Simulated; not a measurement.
**H₂S (triplet): correlated methods under varied settings at distance H1–H2 along a hydrogen transfer = 0.830 Å**

Aim: run H₂S (triplet) at one geometry under a spread of methods and options, and see what each costs and gives.

Method: the settings change from run to run; program: unnamed code, Gaussian basis.

7 further runs of the same task are left out: 6 that didn't finish, 1 set aside as unsound or not needed.

## (1) The geometry

The geometry derives from fragments relaxed apart (PBE0/def2-TZVP) and kept rigid, so it is no stationary point. A hydrogen atom is moved between rigid fragments.

3 atoms, charge 0, spin multiplicity 3.

Atoms are counted from 1 here; the program's logs count them from 0.

Bond lengths: H1–H2 0.830 Å.

## (2) CISD/6-31G

in.yaml

```yaml
crystal:
  periodic: [false, false, false]
  atoms:
    - {symbol: H, position_ang: [0.000000, 0.000000, -1.184333]}
    - {symbol: H, position_ang: [0.000000, 0.000000, -0.354333]}
    - {symbol: S, position_ang: [0.000000, 0.000000, 1.538667]}
basis:
  gaussian: {orbitals: 6-31G}
magnetization: {spin_polarized: false, initial_magnetization: 2}
correlation: {active_space: {ras: {orbitals: [3, 2, 7], electrons: 8, max_holes: 2, max_particles: 2}, fixed_orbitals: true}}
accuracy: high
scf: {lower_state_search: light}
```

On the command line:

```console
dft run in.yaml --threads 1 --pin off --events-out ev --progress --plain --max-ram 2393MiB
```

Log:

```text
Functional definition: HF
  name "HF"
  cite "Fock, Z. Phys. 61, 126 (1930) doi:10.1007/BF01340294"
  parent pbe
  exchange = exact_x
  correlation = 0
329 factors; integrals over basis functions are off by at most 3.7e-9 eV
mean field evaluation 1: about -10845.0576 eV, gradient 6.5e0 eV
mean field evaluation 2: about -10845.0586 eV, gradient 6.5e0 eV
mean field evaluation 4: about -10845.6333 eV, gradient 5.4e-1 eV
mean field evaluation 8: about -10845.6391 eV, gradient 5.1e-4 eV
mean field evaluation 16: about -10845.6391 eV, gradient 1.2e-5 eV
mean field evaluation 32: about -10845.3117 eV, gradient 3.1e-1 eV
mean field -10845.63907375 eV, -398.5698845220 hartree, gradient 5.1e-8 eV, S^2 2.000000; 9 other end points of the search recorded, 0 dependent functions left out
reference -10845.63907375 eV, -398.5698845220 hartree; 10, 8 occupied and 7, 9 virtual orbitals, 329 factors
state -10847.08605643 eV, -398.6230601550 hartree
Total energy: -10847.08605643 eV, -398.6230601550 hartree
```

It took 0.54 s on 1 thread of Arm Neoverse V1, shared host.

From the report: 1,238 determinants.

## (3) CASCI(4,8)/6-31G

in.yaml, as its differences from that of step 2:

```diff
@@ -9,4 +9,3 @@
 magnetization: {spin_polarized: false, initial_magnetization: 2}
-correlation: {active_space: {ras: {orbitals: [3, 2, 7], electrons: 8, max_holes: 2, max_particles: 2}, fixed_orbitals: true}}
+correlation: {active_space: {window: {electrons: 4, orbitals: 8}, fixed_orbitals: true}}
 accuracy: high
-scf: {lower_state_search: light}
```

Same command.

Log:

```text
Functional definition: HF
  name "HF"
  cite "Fock, Z. Phys. 61, 126 (1930) doi:10.1007/BF01340294"
  parent pbe
  exchange = exact_x
  correlation = 0
329 factors; integrals over basis functions are off by at most 3.7e-9 eV
mean field evaluation 1: about -10845.0576 eV, gradient 6.5e0 eV
mean field evaluation 2: about -10845.0586 eV, gradient 6.5e0 eV
mean field evaluation 4: about -10845.6333 eV, gradient 5.4e-1 eV
mean field evaluation 8: about -10845.6391 eV, gradient 5.1e-4 eV
mean field evaluation 16: about -10845.6391 eV, gradient 1.2e-5 eV
mean field evaluation 32: about -10845.3117 eV, gradient 3.1e-1 eV
mean field -10845.63907375 eV, -398.5698845220 hartree, gradient 5.1e-8 eV, S^2 2.000000; 9 other end points of the search recorded, 0 dependent functions left out
reference -10845.63907375 eV, -398.5698845220 hartree; 10, 8 occupied and 7, 9 virtual orbitals, 329 factors
state -10845.93826746 eV, -398.5808796882 hartree
Total energy: -10845.93826746 eV, -398.5808796882 hartree
```

It took 0.21 s on 1 thread of Arm Neoverse V1, shared host.

From the report: 192 determinants; active occupations 1.99, 1.00, 1.00, 0.01, 0.00, 0.00, 0.00, 0.00.

## (4) BCCD(T) on ROHF/6-31G

in.yaml, as its differences from that of step 3:

```diff
@@ -9,3 +9,3 @@
 magnetization: {spin_polarized: false, initial_magnetization: 2}
-correlation: {active_space: {window: {electrons: 4, orbitals: 8}, fixed_orbitals: true}}
+correlation: {method: bccd_t, electrons: outside_noble_gas}
 accuracy: high
```

The command is unchanged.

Log, shortened:

```text
Functional definition: HF
  name "HF"
  cite "Fock, Z. Phys. 61, 126 (1930) doi:10.1007/BF01340294"
  parent pbe
[...]
329 factors; integrals over basis functions are off by at most 3.7e-9 eV
[...]
mean field -10845.63907375 eV, -398.5698845220 hartree, gradient 5.1e-8 eV, S^2 2.000000; 9 other end points of the search recorded, 0 dependent functions left out
[...]
determinant -10845.63907375 eV, -398.5698845220 hartree, with singles and doubles -10847.11525770 eV, -398.6241332816 hartree
determinant -10845.28101689 eV, -398.5567261750 hartree, with singles and doubles -10846.64721355 eV, -398.6069329763 hartree
determinant -10845.63907375 eV, -398.5698845220 hartree, with singles and doubles -10847.11526299 eV, -398.6241334760 hartree
determinant -10845.28101689 eV, -398.5567261750 hartree, with singles and doubles -10846.64712760 eV, -398.6069298178 hartree
5 core orbitals not correlated: weight in the atoms' cores, before any rotation towards them, 1.000 or more for the frozen orbitals, at most 0.000 for the correlated occupied ones
reference -10845.63907375 eV, -398.5698845220 hartree; 5, 3 occupied and 7, 9 virtual orbitals, 329 factors
second order -1.05044231 eV of doubles, -0.02317718 eV of singles
cycle   1  -1.47692631 eV  change   -7.4e-4 eV  update   3.4e-3
[...]
cycle  17  -1.47500300 eV  change   5.7e-10 eV  update  7.0e-10
perturbative correction -0.01033976 eV, -0.0003799790 hartree
Total energy: -10847.12441650 eV, -398.6244698615 hartree
```

Wall time 0.78 s (1 thread of Arm Neoverse V1, shared host).

From the report: correlation -1.4853 eV; largest double amplitude 0.06.

## (5) BCCD(T)/6-31++G**

in.yaml, as its differences from that of step 4:

```diff
@@ -7,5 +7,5 @@
 basis:
-  gaussian: {orbitals: 6-31G}
+  gaussian: {orbitals: "6-31++G**"}
 magnetization: {spin_polarized: false, initial_magnetization: 2}
-correlation: {method: bccd_t, electrons: outside_noble_gas}
-accuracy: high
+hamiltonian: {xc: {name: B3LYP}}
+correlation: {method: bccd_t, electrons: outside_noble_gas, diis_vectors: 2}
```

Launched as before.

Log, shortened:

```text
Functional definition: B3LYP
  name "B3LYP"
  cite "Stephens, Devlin, Chabalowski & Frisch, J. Phys. Chem. 98, 11623 (1994) doi:10.1021/j100096a001"
  cite "Becke, Phys. Rev. A 38, 3098 (1988) doi:10.1103/PhysRevA.38.3098"
  cite "Lee, Yang & Parr, Phys. Rev. B 37, 785 (1988) doi:10.1103/PhysRevB.37.785"
  cite "Vosko, Wilk & Nusair, Can. J. Phys. 58, 1200 (1980) doi:10.1139/p80-159"
[...]
305 factors; integrals over basis functions are off by at most 1.0e-3 eV
[...]
mean field -10864.76716869 eV, -399.2728290458 hartree, gradient 3.7e-6 eV, S^2 2.000000; 2 other end points of the search recorded, 0 dependent functions left out
[...]
5 core orbitals not correlated: weight in the atoms' cores, before any rotation towards them, 1.000 or more for the frozen orbitals, at most 0.000 for the correlated occupied ones
reference -10845.61864642 eV, -398.5691338318 hartree; 5, 3 occupied and 25, 27 virtual orbitals, 305 factors
second order -3.15757726 eV of doubles, -0.20778282 eV of singles
cycle   1  -3.83661550 eV  change   -4.7e-1 eV  update   4.6e-2
[...]
cycle  11  -3.99119925 eV  change    2.1e-6 eV  update   4.8e-6
perturbative correction -0.05558231 eV, -0.0020426123 hartree
Total energy: -10849.66542799 eV, -398.7178503113 hartree
```

It took 2.2 s on 1 thread of Arm Neoverse V1, shared host.

From the report: correlation -4.0468 eV; largest double amplitude 0.06.

## (6) All runs side by side

Where basis and cores are those of an earlier FCI/6-31G run (-10847.1275 eV), and the state is the same kind, the miss against it is given.

```tsv
level	correlated	functions	energy (eV)	from FCI (meV)	time
CISD/6-31G	outside noble gas	17	-10847.0861	41.4	0.54 s
CASCI(4,8)/6-31G		17	-10845.9383	1189.2	0.21 s
BCCD(T) on ROHF/6-31G	outside noble gas	17	-10847.1244	3.0	0.78 s
BCCD(T)/6-31++G** (on B3LYP orbitals)	outside noble gas	35	-10849.6654		2.2 s
```

## (7) Outcome

| quantity | value |
| --- | --- |
| runs | 4 |
| quickest | CASCI(4,8)/6-31G, 0.21 s |
| slowest | BCCD(T)/6-31++G** (on B3LYP orbitals), 2.2 s |

In words: Total energies in different bases, with other cores or another treatment of relativity can't be set against each other. BCCD(T)/6-31++G** (on B3LYP orbitals) took 11 times as long as CASCI(4,8)/6-31G; the jobs differ in more than the method. Among the correlated runs with a miss given, it spans +3 to +41 meV. Hartree-Fock, CASSCF and CASCI lack dynamic correlation by design.
